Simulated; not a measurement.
According to DFT-r²SCAN with PAW potentials, MgSe in the rock salt structure (Fm-3m) relaxes to a = 5.472 Å. Mg has 6 nearest neighbours from 2.74 Å (octahedral); Se has 6 nearest neighbours from 2.74 Å (octahedral). Its formation energy from the elements is -1.46 eV/atom, with no fitted shifts.

The Kohn–Sham gap is 2.48 eV (indirect). The valence maximum lies at Γ and the conduction minimum at X (3 equivalent valleys). The electron mass is 0.25, 0.25, 0.48 mₑ (principal values).

An equation-of-state fit gives a bulk modulus of 66.2 GPa.

Measured, for comparison: a (Å) 5.460 [room temperature; as given in M J Lucero, T M Henderson, G E Scuseria, Journal of Physics Condensed Matter (2012), arXiv:1111.4515] against 5.472; ΔH_f (eV/atom) -1.52 [room temperature; 298 K; as given in Yubo Zhang, Daniil A. Kitchaev, Julia Yang et al., npj Computational Materials (2018), doi:10.1038/s41524-018-0065-z] against -1.46. The calculation is for a static lattice.

The r²SCAN relaxation kept the symmetry of its start. The references are the lowest solids computed at this level, not always the standard phases. Scalar-relativistic: spin–orbit coupling is off unless named, which matters more the heavier the elements.

Potentials: the later of the program's two PAW sets.
